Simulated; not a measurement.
TiSi2, first-principles data

TiSi₂:
Space group Fddd, origin choice 1 (No. 70); a = 4.802 Å, b = 8.264 Å, c = 8.572 Å, α = β = γ = 90.00°

| atom | site | symmetry | x | y | z |
|---|---|---|---|---|---|
| Si | 16f | .2. | 0.0000 | 0.3373 | 0.0000 |
| Ti | 8a | 222 | 0.0000 | 0.0000 | 0.0000 |
(The calculation used a cell of 6 atoms; values per cell refer to that cell.)

Space group Fddd (No. 70); conventional cell a = 4.8018 Å, b = 8.2643 Å, c = 8.5716 Å, α = β = γ = 90.00°.

Method: PBE in a plane-wave PAW code. The cell and atoms are relaxed at this level. Other levels are named where they apply.

**Cell and energy**

```json
{
 "volume_per_atom": "14.17 Å³",
 "density": "4.06 g/cm³",
 "Formation energy from the elements (no fitted shifts)": "-0.56 eV/atom"
}
```

**Electronic structure**

```json
{
  "electronic_character": "metallic (no gap)",
  "Density of states at the Fermi level": "0.39 states/eV per atom (mean over ±0.08 eV)"
}
```

**Mechanics**

```json
{
  "Bulk modulus (Birch–Murnaghan fit)": "140 GPa",
  "Pressure derivative B′": "4.4"
}
```

Measured values beside these (the calculation is for a static lattice, so differences also hold thermal and zero-point effects unless the basis says static lattice):

```tsv
quantity	measured	PBE	basis and source
ΔH_f (eV/atom)	-0.59	-0.56	room temperature; 298 K; as given in Amanda Wang, Ryan Kingsbury, Matthew McDermott et al., Scientific Reports (2021), doi:10.1038/s41598-021-94550-5
```

The PBE relaxation kept the symmetry of its start. No spin polarisation was allowed. The references are the lowest solids computed at this level, not always the standard phases.

Potentials: the later of the program's two PAW sets.
